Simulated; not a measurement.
Fe3Pt (Cu3Au type, Pm-3m), DFT-PBEsol with PAW potentials, all energies at zero smearing, with the estimated change up to a 700 eV cutoff added, with one set of potentials and settings (totals compare only within such a set). Cell of 4 atoms (3 Fe, 1 Pt): -25730.518 eV.

```
element                             reference phase  E (eV/atom)
-------  ------------------------------------------  -----------
Fe       Im-3m, 1 atoms in the cell, spin-polarised   -4448.8520
Pt                       Fm-3m, 1 atoms in the cell  -12383.8180
```

Formation energy per atom, worked out: (-25730.518 − 3×(-4448.8520) − 1×(-12383.8180))/4 = -0.036 eV/atom (-3 kJ per mol of atoms), at 0 K, without zero-point energy or fitted corrections.

Measured, for comparison: ΔH_f (eV/atom) -0.10 [room temperature; 298 K; as given in Amanda Wang, Ryan Kingsbury, Matthew McDermott et al., Scientific Reports (2021), doi:10.1038/s41598-021-94550-5] against -0.04. The calculation is for a static lattice.

The workflow started from an entry of the Crystallography Open Database (COD), which files this formula under 2 space groups. Whether it is the stable phase at ambient conditions was not checked. The PBEsol relaxation kept the symmetry of its start; whether a distortion lowers the energy is not shown. Spin order of the final state: ferromagnetic, chosen from 4 collinear starts compared on coarse meshes (ties went to the first, and starts can fall back to one state), not a proven ground state. The references are the lowest solids computed at this level, not always the standard phases. Scalar-relativistic: spin–orbit coupling is off unless named, which matters more the heavier the elements.

Potentials: the later of the program's two PAW sets.
